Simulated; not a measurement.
# Si2O (triplet): one geometry, many settings at a displaced geometry (v2)

What do other methods and options give for Si2O (triplet) at this geometry, and how long do they take?

Method: the settings change from run to run; program: unnamed code, Gaussian basis.

41 further runs of the same task are left out: 10 for a known fault of the program, 19 that didn't finish, 12 set aside as unsound or not needed.

**1. What is computed**

The geometry is a PBE0/def2-TZVP stationary point (not a proven minimum) with its atoms shifted at random (size 0.100 Å).

3 atoms, charge 0, spin multiplicity 3.

Atoms are counted from 1 here; the program's logs count them from 0.

Bond lengths: Si1–O2 1.635 Å, O2–Si3 1.648 Å. Angles: Si1–O2–Si3 171.4°.

**2. MP2 on ROHF/cc-pVDZ**

File in.yaml:

```yaml
crystal:
  periodic: [false, false, false]
  atoms:
    - {symbol: Si, position_ang: [0.084376, 0.005225, 1.633098]}
    - {symbol: O, position_ang: [-0.080498, 0.013599, 0.006591]}
    - {symbol: Si, position_ang: [-0.003878, -0.018825, -1.639689]}
basis:
  gaussian: {orbitals: cc-pVDZ}
magnetization: {spin_polarized: false, initial_magnetization: 2}
correlation: {method: mp2, electrons: all}
scf: {lower_state_search: off}
output: {forces: true}
```

Run with:

```console
$ dft run in.yaml --threads 1 --pin off --events-out ev --progress --plain --max-ram 2393MiB
```

Standard output:

```text
Functional definition: HF
  name "HF"
  cite "Fock, Z. Phys. 61, 126 (1930) doi:10.1007/BF01340294"
  parent pbe
  exchange = exact_x
  correlation = 0
these checks for a lower state are left out or cut short: starts, cluster_reference, orbital_swaps, neighbouring_geometries, increment
499 factors; integrals over basis functions are off by at most 4.8e-4 eV
mean field evaluation 1: about -17757.6733 eV, gradient 2.9e1 eV
mean field evaluation 2: about -17757.6798 eV, gradient 2.9e1 eV
mean field evaluation 4: about -17759.4327 eV, gradient 1.7e0 eV
mean field evaluation 8: about -17759.4482 eV, gradient 3.4e-1 eV
mean field evaluation 16: about -17760.3513 eV, gradient 7.4e-1 eV
mean field -17760.35627021 eV, -652.6810545283 hartree, gradient 1.3e-6 eV, S^2 2.000000; 0 other end points of the search recorded, 0 dependent functions left out
reference -17760.35627021 eV, -652.6810545283 hartree; 19, 17 occupied and 31, 33 virtual orbitals, 499 factors
second order -8.72139160 eV of doubles, -0.12295012 eV of singles
the calculation of the forces begins
Total energy: -17769.20061193 eV, -653.0060780915 hartree
Atom 0 at     0.084376     0.005225     1.633098 Å, force     0.120429     0.003622     2.007933 eV/Å
Atom 1 at    -0.080498     0.013599     0.006591 Å, force    -0.113901     0.014571    -0.383956 eV/Å
Atom 2 at    -0.003878    -0.018825    -1.639689 Å, force    -0.006528    -0.018193    -1.623977 eV/Å
Dipole moment:     0.022018    -0.003760    -0.005231 e Å
Checks for a lower state left out: starts, cluster_reference, orbital_swaps, neighbouring_geometries, increment
```

Run time: 1.2 s. Hardware: 1 thread of Arm Neoverse V2, shared host.

**3. CASSCF(2,3)/STO-3G**

Changes to in.yaml since step 2:

```diff
@@ -7,6 +7,5 @@
 basis:
-  gaussian: {orbitals: cc-pVDZ}
+  gaussian: {orbitals: STO-3G}
 magnetization: {spin_polarized: false, initial_magnetization: 2}
-correlation: {method: mp2, electrons: all}
-scf: {lower_state_search: off}
+correlation: {active_space: {window: {electrons: 2, orbitals: 3}, states: [{multiplicity: 3, weights: [0.5, 1, 1]}]}}
 output: {forces: true}
```

Same command.

Standard output (excerpt; [...] marks lines left out):

```text
Functional definition: HF
  name "HF"
  cite "Fock, Z. Phys. 61, 126 (1930) doi:10.1007/BF01340294"
  parent pbe
[...]
398 factors; integrals over basis functions are off by at most 4.8e-8 eV
[...]
mean field -17549.67676048 eV, -644.9387253496 hartree, gradient 1.4e-10 eV, S^2 2.000000; 15 other end points of the search recorded, 0 dependent functions left out
reference -17549.67676048 eV, -644.9387253496 hartree; 19, 17 occupied and 4, 6 virtual orbitals, 398 factors
state -17549.18308753 eV, -644.9205832033 hartree
state -17548.81958883 eV, -644.9072248724 hartree
state -17546.38139332 eV, -644.8176228402 hartree
[...]
Total energy: -17547.91701037 eV, -644.8740557257 hartree
Atom 0 at     0.084376     0.005225     1.633098 Å, force    -0.210879    -0.000722    -3.042839 eV/Å
Atom 1 at    -0.080498     0.013599     0.006591 Å, force     0.123198     0.013226     2.855654 eV/Å
Atom 2 at    -0.003878    -0.018825    -1.639689 Å, force     0.087681    -0.012504     0.187184 eV/Å
Dipole moment:     0.025195    -0.000860     0.283873 e Å
```

Wall time 3.2 s (1 thread of Arm Neoverse V2, shared host).

From the report: 9 determinants; active occupations (of the averaged states) 0.80, 0.60, 0.60.

**4. CCSD on UHF/cc-pVDZ**

File in.yaml:

```yaml
crystal:
  periodic: [false, false, false]
  atoms:
    - {symbol: Si, position_ang: [0.084376, 0.005225, 1.633098]}
    - {symbol: O, position_ang: [-0.080498, 0.013599, 0.006591]}
    - {symbol: Si, position_ang: [-0.003878, -0.018825, -1.639689]}
basis:
  gaussian: {orbitals: cc-pVDZ}
magnetization: {spin_polarized: true, initial_magnetization: 2}
correlation: {method: ccsd, electrons: outside_noble_gas}
scf: {lower_state_search: off}
output: {forces: true}
```

Launched as before.

Standard output (excerpt; [...] marks lines left out):

```text
Functional definition: HF
  name "HF"
  cite "Fock, Z. Phys. 61, 126 (1930) doi:10.1007/BF01340294"
  parent pbe
[...]
499 factors; integrals over basis functions are off by at most 4.8e-4 eV
[...]
mean field -17760.58890907 eV, -652.6896038486 hartree, gradient 3.6e-6 eV, S^2 2.039021; 0 other end points of the search recorded, 0 dependent functions left out
11 core orbitals not correlated: weight in the atoms' cores, before any rotation towards them, 1.000 or more for the frozen orbitals, at most 0.000 for the correlated occupied ones
reference -17760.58890907 eV, -652.6896038486 hartree; 8, 6 occupied and 31, 33 virtual orbitals, 499 factors
second order -8.16006948 eV of doubles, -0.00000000 eV of singles
cycle   1  -8.42679709 eV  change   -2.7e-1 eV  update   1.2e-1
[...]
cycle   8  -9.02370324 eV  change   -2.6e-9 eV  update   1.5e-9
[...]
Total energy: -17769.61261230 eV, -653.0212188261 hartree
Atom 0 at     0.084376     0.005225     1.633098 Å, force     0.092212     0.007009     1.894088 eV/Å
Atom 1 at    -0.080498     0.013599     0.006591 Å, force    -0.065617     0.006897    -0.347226 eV/Å
Atom 2 at    -0.003878    -0.018825    -1.639689 Å, force    -0.026594    -0.013906    -1.546862 eV/Å
Dipole moment:     0.026088    -0.004355     0.002244 e Å
Checks for a lower state left out: starts, cluster_reference, orbital_swaps, neighbouring_geometries, increment
```

Run time: 6.5 s. Hardware: 1 thread of Arm Neoverse V2, shared host.

From the report: ⟨S²⟩ of the determinant 2.039 (pure triplet: 2.00); correlation -9.0237 eV; T1 0.043; largest double amplitude 0.09.

**5. CCSDT on ROHF/STO-3G**

File in.yaml:

```yaml
crystal:
  periodic: [false, false, false]
  atoms:
    - {symbol: Si, position_ang: [0.084376, 0.005225, 1.633098]}
    - {symbol: O, position_ang: [-0.080498, 0.013599, 0.006591]}
    - {symbol: Si, position_ang: [-0.003878, -0.018825, -1.639689]}
basis:
  gaussian: {orbitals: STO-3G}
magnetization: {spin_polarized: false, initial_magnetization: 2}
correlation: {method: ccsdt, electrons: all}
```

Same command.

Standard output (excerpt; [...] marks lines left out):

```text
Functional definition: HF
  name "HF"
  cite "Fock, Z. Phys. 61, 126 (1930) doi:10.1007/BF01340294"
  parent pbe
[...]
398 factors; integrals over basis functions are off by at most 4.8e-8 eV
[...]
mean field -17549.67676048 eV, -644.9387253496 hartree, gradient 1.4e-10 eV, S^2 2.000000; 17 other end points of the search recorded, 0 dependent functions left out
[...]
determinant -17549.67676048 eV, -644.9387253496 hartree, with singles and doubles -17553.13920023 eV, -645.0659676634 hartree
determinant -17549.67652384 eV, -644.9387166531 hartree, with singles and doubles -17553.13955556 eV, -645.0659807215 hartree
determinant -17549.31442170 eV, -644.9254096447 hartree, with singles and doubles -17552.17064347 eV, -645.0303738589 hartree
determinant -17549.29892384 eV, -644.9248401092 hartree, with singles and doubles -17552.15134401 eV, -645.0296646168 hartree
determinant -17548.57087515 eV, -644.8980848132 hartree, with singles and doubles -17553.26483032 eV, -645.0705844839 hartree
determinant -17549.67676048 eV, -644.9387253496 hartree, with singles and doubles -17553.19836938 eV, -645.0681420896 hartree
determinant -17549.67652384 eV, -644.9387166531 hartree, with singles and doubles -17553.19842882 eV, -645.0681442738 hartree
determinant -17548.57087515 eV, -644.8980848132 hartree, with singles and doubles -17553.26133395 eV, -645.0704559947 hartree
[...]
reference -17548.57087515 eV, -644.8980848132 hartree; 19, 17 occupied and 4, 6 virtual orbitals, 398 factors
second order -4.33302264 eV of doubles, -0.18706301 eV of singles
cycle   1  -4.16934310 eV  change   -5.4e-1 eV  update   1.4e-1
[...]
cycle  17  -5.11000623 eV  change   -1.6e-6 eV  update   1.1e-6
WARN: these amplitudes may be one of several solutions (largest doubles amplitude 0.26, level shift 4.35 eV)
Total energy: -17553.68088138 eV, -645.0858740783 hartree
```

Wall time 18 s (1 thread of Arm Neoverse V2, shared host); peak memory 0.26 GiB.

From the report: correlation -5.1100 eV; T1 0.022; largest double amplitude 0.26. The report flags that the cluster equations may have other roots.

**6. CCSD/def2-SVP**

File in.yaml:

```yaml
crystal:
  periodic: [false, false, false]
  atoms:
    - {symbol: Si, position_ang: [0.084376, 0.005225, 1.633098]}
    - {symbol: O, position_ang: [-0.080498, 0.013599, 0.006591]}
    - {symbol: Si, position_ang: [-0.003878, -0.018825, -1.639689]}
basis:
  gaussian: {orbitals: def2-SVP}
magnetization: {spin_polarized: true, initial_magnetization: 2}
hamiltonian: {xc: {name: B3LYP}}
correlation: {method: ccsd, electrons: outside_noble_gas}
scf: {lower_state_search: full}
output: {forces: true}
```

Same command.

Standard output (excerpt; [...] marks lines left out):

```text
Functional definition: B3LYP
  name "B3LYP"
  cite "Stephens, Devlin, Chabalowski & Frisch, J. Phys. Chem. 98, 11623 (1994) doi:10.1021/j100096a001"
  cite "Becke, Phys. Rev. A 38, 3098 (1988) doi:10.1103/PhysRevA.38.3098"
  cite "Lee, Yang & Parr, Phys. Rev. B 37, 785 (1988) doi:10.1103/PhysRevB.37.785"
  cite "Vosko, Wilk & Nusair, Can. J. Phys. 58, 1200 (1980) doi:10.1139/p80-159"
[...]
460 factors; integrals over basis functions are off by at most 5.7e-4 eV
[...]
mean field -17794.79661384 eV, -653.9467138122 hartree, gradient 5.1e-6 eV, S^2 2.015517; 10 other end points of the search recorded, 0 dependent functions left out
11 core orbitals not correlated: weight in the atoms' cores, before any rotation towards them, 1.000 or more for the frozen orbitals, at most 0.000 for the correlated occupied ones
reference -17752.51520503 eV, -652.3929006979 hartree; 8, 6 occupied and 31, 33 virtual orbitals, 460 factors
second order -9.65425417 eV of doubles, -0.30116081 eV of singles
cycle   1  -9.53892768 eV  change   -1.5e-1 eV  update   1.1e-1
[...]
cycle  24  -10.05387574 eV  change    7.7e-8 eV  update   4.0e-8
WARN: the results are in doubt because among natural orbitals full CI differs from the method by -0.157 eV
[...]
Total energy: -17762.56908077 eV, -652.7623738165 hartree
Atom 0 at     0.084376     0.005225     1.633098 Å, force    -0.087619     0.025551     0.912074 eV/Å
Atom 1 at    -0.080498     0.013599     0.006591 Å, force     0.235556    -0.042750    -0.268066 eV/Å
Atom 2 at    -0.003878    -0.018825    -1.639689 Å, force    -0.147937     0.017199    -0.644007 eV/Å
Dipole moment:     0.033013    -0.005349     0.016528 e Å
In doubt: among natural orbitals full CI differs from the method by -0.157 eV
```

It took 17 s on 1 thread of Arm Neoverse V2, shared host.

From the report: ⟨S²⟩ of the determinant 2.016 (pure triplet: 2.00); correlation -10.0539 eV; T1 0.009; largest double amplitude 0.22. The orbitals are Kohn-Sham ones, so correlation energy and T1 don't compare with those on Hartree-Fock orbitals. Mind the lines of doubt at the end of the log.

**7. BCCD on UHF/cc-pVDZ**

File in.yaml:

```yaml
crystal:
  periodic: [false, false, false]
  atoms:
    - {symbol: Si, position_ang: [0.084376, 0.005225, 1.633098]}
    - {symbol: O, position_ang: [-0.080498, 0.013599, 0.006591]}
    - {symbol: Si, position_ang: [-0.003878, -0.018825, -1.639689]}
basis:
  gaussian: {orbitals: cc-pVDZ}
magnetization: {spin_polarized: true, initial_magnetization: 2}
correlation: {method: bccd, electrons: outside_noble_gas}
output: {forces: true}
```

Same command.

Standard output (excerpt; [...] marks lines left out):

```text
Functional definition: HF
  name "HF"
  cite "Fock, Z. Phys. 61, 126 (1930) doi:10.1007/BF01340294"
  parent pbe
[...]
499 factors; integrals over basis functions are off by at most 4.8e-4 eV
[...]
mean field -17760.58891675 eV, -652.6896041310 hartree, gradient 1.5e-10 eV, S^2 2.039023; 27 other end points of the search recorded, 0 dependent functions left out
determinant -17760.58891675 eV, -652.6896041310 hartree, with singles and doubles -17769.60115816 eV, -653.0207978939 hartree
determinant -17760.42457136 eV, -652.6835645492 hartree, with singles and doubles -17769.26910359 eV, -653.0085951137 hartree
determinant -17760.41402374 eV, -652.6831769313 hartree, with singles and doubles -17769.25795992 eV, -653.0081855915 hartree
determinant -17759.76942782 eV, -652.6594884684 hartree, with singles and doubles -17769.51473466 eV, -653.0176218890 hartree
[...]
determinant -17759.76942782 eV, -652.6594884684 hartree, with singles and doubles -17769.51417392 eV, -653.0176012823 hartree
11 core orbitals not correlated: weight in the atoms' cores, before any rotation towards them, 1.000 or more for the frozen orbitals, at most 0.000 for the correlated occupied ones
reference -17760.58891675 eV, -652.6896041310 hartree; 8, 6 occupied and 31, 33 virtual orbitals, 499 factors
second order -8.15987868 eV of doubles, -0.00000000 eV of singles
cycle   1  -8.98558838 eV  change    3.8e-2 eV  update   2.6e-2
[...]
cycle   9  -8.98523632 eV  change  -4.8e-10 eV  update   1.2e-9
[...]
Total energy: -17769.57415307 eV, -653.0198054754 hartree
Atom 0 at     0.084376     0.005225     1.633098 Å, force     0.084385     0.007843     1.853596 eV/Å
Atom 1 at    -0.080498     0.013599     0.006591 Å, force    -0.050956     0.004110    -0.374559 eV/Å
Atom 2 at    -0.003878    -0.018825    -1.639689 Å, force    -0.033429    -0.011953    -1.479036 eV/Å
Dipole moment:     0.026944    -0.004635    -0.009193 e Å
```

Run time: 44 s. Hardware: 1 thread of Arm Neoverse V2, shared host.

From the report: ⟨S²⟩ of the determinant 2.039 (pure triplet: 2.00); correlation -8.9852 eV; largest double amplitude 0.11.

**8. All runs side by side**

 † marks a result that the program doubts.

```csv
level,correlated,functions,energy (eV),time
MP2 on ROHF/cc-pVDZ,all,50,-17769.2006,1.2 s
"CASSCF(2,3)/STO-3G (mean of several states)",,23,-17547.9170,3.2 s
CCSD on UHF/cc-pVDZ,outside noble gas,50,-17769.6126,6.5 s
CCSDT on ROHF/STO-3G †,all,23,-17553.6809,18 s
CCSD/def2-SVP (on B3LYP orbitals) †,outside noble gas,50,-17762.5691,17 s
BCCD on UHF/cc-pVDZ,outside noble gas,50,-17769.5742,44 s
```

**9. Outcome**

```
quantity                       value
    runs                           6
quickest  MP2 on ROHF/cc-pVDZ, 1.2 s
 slowest   BCCD on UHF/cc-pVDZ, 44 s
```

Total energies in different bases, with other cores or another treatment of relativity can't be set against each other. BCCD on UHF/cc-pVDZ took 36 times as long as MP2 on ROHF/cc-pVDZ; the jobs differ in more than the method.
